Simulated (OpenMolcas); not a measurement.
# [NH4]+ (ammonium): levels of theory compared

We compute a comparison of 6 runs (UHF/STO-3G, B3LYP/STO-3G, M06-2X/STO-3G, PBE0/STO-3G, SVWN5/STO-3G, CCSD(T)/STO-3G) of [NH4]+ (ammonium). 

Program for the calculation: OpenMolcas 26.06.

**What is known from experiment.**

The rotational data for the gas-phase ion belong to the deuterated isotopologue $\mathrm{NH_3D^+}$, a prolate symmetric top. Its ground-state constant is $B_0 = 131412.1315 \pm 0.013$ MHz ($1\sigma$), from millimetre-wave action spectroscopy of ions in a 4 K trap, fitted together with earlier ro-vibrational data [2]. The $J_K = 1_0$–$0_0$ frequency, equal to $2B_0 - 4D_J$, is $262817 \pm 6$ MHz ($3\sigma$), derived from infrared laser spectra, in a discharge, of the isotopologue's $\nu_4$ band, which is an N–H stretch and not the bend that carries this label in $\mathrm{NH_4^+}$ [1]. Zero-point motion places $B_0$ slightly below the equilibrium constant.

The vibrational values come from infrared spectra of ions in ices. The $\nu_4$ bend lies near 1450 cm$^{-1}$ in unphotolysed HNCO/NH$_3$ ice warmed to 120 K [4], near 1475 cm$^{-1}$ in photolysed H$_2$O/CO$_2$/NH$_3$/O$_2$ ices at 160 K [4], and near 1490 cm$^{-1}$ in ion-irradiated H$_2$O:NH$_3$:CO ice at 13 K [3]. Differences in matrix, counterion and temperature may explain the spread. A broad feature at 3000 cm$^{-1}$ in the HNCO/NH$_3$ ice is assigned to $\nu_1$, following earlier literature, and blends with overtones and combinations [4]. That stretch is infrared-inactive in the free tetrahedral ion, so the feature is a doubtful measure of its frequency.

Sources

[1] "Improved determination of the 1(0)-0(0) rotational frequency of NH3D+ from the high resolution spectrum of the v4 infrared band" (2013, arXiv:1306.3792)
[2] "Laboratory rotational ground state transitions of NH$_3$D$^+$ and CF$^+$" (2016, arXiv:1607.02369)
[3] "Radiolysis of ammonia-containing ices by energetic, heavy and highly charged ions inside dense astrophysical environments" (2009, arXiv:0910.3595)
[4] "Origin of the 6.85 micron band near young stellar objects: The ammonium ion (NH4+) revisited" (2002, arXiv:astro-ph/0212230)

The runs below aren't set against these values.

## Step 1: The molecule

[NH4]+: 5 atoms, total charge +1, spin state singlet. SMILES: `[NH4+]`. The N1–H3 distance was set to 1.535 Å, away from the relaxed value. At this shape a bond of the SMILES string is far longer than usual.

Bond lengths: N1–H2 1.024 Å, N1–H4 1.024 Å, N1–H5 1.024 Å. Angles: H2–N1–H4 109.5°, H2–N1–H5 109.5°, H4–N1–H5 109.5°.

## Step 2: The energy at UHF/STO-3G (run 1)

test.inp

```
* H4N Hartree-Fock

&gateway
  baslib = $CurrDir
  coord
  5
  angstrom
  N        0.486275      -0.108085      -0.117616
  H        0.939595      -0.555955       0.683394
  H       -0.972430       0.216180       0.235210
  H        0.510205      -0.741555      -0.921266
  H        0.981425       0.757035      -0.350196
  basis = STO-3G
  group = NoSym

&seward

&scf
  uhf
  charge = 1
  thresholds = 1e-10 1e-07 1e-07 1e-05
  scramble = 0.25
  prorbitals = 1 1
```

The basis set STO-3G is read from a file made from the Basis Set Exchange's data (not shown).

The run is started by

```
$ export MOLCAS_MEM=1860
$ pymolcas test.inp > test.log
```

Log:

```text
--- Start Module: gateway ---
[...]
--- Stop Module: gateway /rc=_RC_ALL_IS_WELL_ ---
--- Start Module: seward ---
[...]
      Basis functions            9
--- Stop Module: seward /rc=_RC_ALL_IS_WELL_ ---
--- Start Module: scf ---
[...]
       Convergence after  22 Iterations
[...]
::    Total SCF energy                                -55.7563501431
[...]
      Total spin, S                                    -0.0000000000
[...]
      Total electronic charge=   10.000000
      Total            charge=    1.000000
[...]
      Dipole Moment (debye):
      Origin of the operator (angstrom)=    0.4591   -0.1020   -0.1110
                   X= -1.1948E+00               Y=  2.6554E-01               Z=  2.8897E-01           Total=  1.2576E+00
      Center of Charge (angstrom)
[...]
--- Stop Module: scf /rc=_RC_ALL_IS_WELL_ ---
[...]
```

It took 1.6 s on 1 thread of Arm Neoverse V2, shared host; peak memory 0.37 GiB.

## Step 3: The energy at B3LYP/STO-3G (run 2)

test.inp

```
&GATEWAY
  BASLIB = $CurrDir
  COORD
  5
  angstrom
  N        0.486275      -0.108085      -0.117616
  H        0.939595      -0.555955       0.683394
  H       -0.972430       0.216180       0.235210
  H        0.510205      -0.741555      -0.921266
  H        0.981425       0.757035      -0.350196
  BASIS = STO-3G
  GROUP = NoSym

&SEWARD
  GRIDINPUT
  Grid=UltraFine
  End of Grid

&SCF
  CHARGE = 1
  KSDFT = B3LYP
  THRESHOLDS = 1e-10 1e-07 1e-07 1e-05
  PRORBITALS = 1 1
```

The basis set STO-3G is read from a file made from the Basis Set Exchange's data (not shown).

The run is started by

```
$ export MOLCAS_MEM=1860
$ pymolcas test.inp > test.log
```

Log:

```text
--- Start Module: gateway ---
[...]
--- Stop Module: gateway /rc=_RC_ALL_IS_WELL_ ---
--- Start Module: seward ---
[...]
      Basis functions            9
--- Stop Module: seward /rc=_RC_ALL_IS_WELL_ ---
--- Start Module: scf ---
[...]
       Convergence after  13 Iterations
[...]
::    Total KS-DFT energy                             -56.1134305913
[...]
      Total spin, S                                     0.0000000000
[...]
      Total electronic charge=   10.000000
      Total            charge=    1.000000
[...]
      Dipole Moment (debye):
      Origin of the operator (angstrom)=    0.4591   -0.1020   -0.1110
                   X= -8.9116E-01               Y=  1.9804E-01               Z=  2.1553E-01           Total=  9.3800E-01
      Center of Charge (angstrom)
[...]
--- Stop Module: scf /rc=_RC_ALL_IS_WELL_ ---
[...]
```

It took 3.9 s on 1 thread of Arm Neoverse V2, shared host; peak memory 0.37 GiB.

Runs 3 to 5 aren't shown in full; the table further down has their settings and results.

## Step 4: The energy at CCSD(T)/STO-3G (run 6)

test.input

```
&GATEWAY
 BasLib=$CurrDir
 Coord
 5
 angstrom
 N        0.486275      -0.108085      -0.117616
 H        0.939595      -0.555955       0.683394
 H       -0.972430       0.216180       0.235210
 H        0.510205      -0.741555      -0.921266
 H        0.981425       0.757035      -0.350196
 Basis=STO-3G
 Group=NoSym

&SEWARD

&SCF
 Charge=1
 Thresholds=1e-10 1e-07 1e-07 1e-05
 PrOrbitals=1 1

&RASSCF
 FileOrb=$Project.ScfOrb
 Spin=1
 Nactel=0 0 0
 Inactive=5
 Ras2=0
 OutOrbitals=Canonical
 OrbListing=Nothing

&MOTRA
 JobIph
 Frozen=1

&CCSDT
 CCT
 Triples=2
 Iterations=80
 Accuracy=1e-08
 Extrapolation=5 4
```

The basis set STO-3G is read from a file made from the Basis Set Exchange's data (not shown).

The run is started by

```
$ export MOLCAS_MEM=1860
$ pymolcas test.input > test.log
```

Log:

```text
--- Start Module: gateway ---
[...]
--- Stop Module: gateway /rc=_RC_ALL_IS_WELL_ ---
[...]
      Basis functions            9
[...]
       Convergence after  12 Iterations
[...]
::    Total SCF energy                                -55.7563501431
[...]
      Total spin, S                                     0.0000000000
[...]
      Number of active orbitals                  0
[...]
      Spin quantum number                      0.0
[...]
      Active orbitals                            0
[...]
      Number of CSFs                             1
[...]
      Number of root(s) required                 1
[...]
      Convergence after  4 iterations
[...]
      Natural orbitals and occupation numbers for root  1
      ************************************************************************************************************************
      *                                                    Final results                                                     *
      ************************************************************************************************************************
[...]
::    RASSCF root number  1 Total energy:    -55.75635014
[...]
      Total electronic charge=   10.000000
      Total            charge=    1.000000
[...]
      Dipole Moment (debye):
      Origin of the operator (angstrom)=    0.4591   -0.1020   -0.1110
                   X= -1.1948E+00               Y=  2.6554E-01               Z=  2.8897E-01           Total=  1.2576E+00
      Center of Charge (angstrom)
[...]
--- Start Module: motra ---
[...]
--- Stop Module: motra /rc=_RC_ALL_IS_WELL_ ---
--- Start Module: ccsdt ---
[...]
      Convergence after                    12  Iterations
      Total energy (diff) :     -55.86164179      -0.00000001
[...]
 METHOD                       : CCSD+T(CCSD)+<T3(1)WT1> = CCSD(T)
[...]
       CCSD     =       -55.8616417888184
[...]
```

Wall time 1.9 s (1 thread of Arm Neoverse V2, shared host); peak memory 0.37 GiB.

## Step 5: The series

| run | level | scramble | integration grid | energy (Eh) | HOMO energy (eV) | LUMO energy (eV) | HOMO–LUMO gap (eV) | wall time |
| --- | --- | --- | --- | --- | --- | --- | --- | --- |
| 1 | UHF/STO-3G | 0.25 | – | -55.756350 | -22.47 | -2.14 | 20.33 | 1.6 s |
| 2 | B3LYP/STO-3G | – | UltraFine | -56.113431 | -18.81 | -7.58 | 11.23 | 3.9 s |
| 3 | M06-2X/STO-3G | – | UltraFine | -56.097709 | -20.36 | -5.76 | 14.60 | 3.9 s |
| 4 | PBE0/STO-3G | – | UltraFine | -56.052521 | -19.05 | -7.14 | 11.92 | 3.9 s |
| 5 | SVWN5/STO-3G | – | UltraFine | -55.628324 | -17.42 | -8.20 | 9.22 | 3.3 s |
| 6 | CCSD(T)/STO-3G | – | – | -55.862305 | -22.47 | -2.14 | 20.33 | 1.9 s |

## Step 6: What came out

| quantity | value |
| --- | --- |
| run 6: total energy | -55.86231 Eh |
| run 6: HOMO energy (Hartree–Fock orbitals) | -22.47 eV |
| run 6: LUMO energy (Hartree–Fock orbitals) | -2.14 eV |
| run 6: HOMO–LUMO gap (Hartree–Fock orbitals) | 20.33 eV |
| run 6: correlation energy (1 core orbital frozen) | -106.0 mEh |
| run 6: (T) correction | -0.66 mEh |

What this shows: Over runs 1, 2, 3, 4, 5 the HOMO–LUMO gap runs from 9.22 eV (SVWN5/STO-3G) to 20.33 eV (UHF/STO-3G). Totals of different functionals can't be ranked against each other. In runs 1, 2, 3, 4, 5, 6 the basis is minimal, so the values are rough. All runs together took 19 s, the longest 3.9 s.
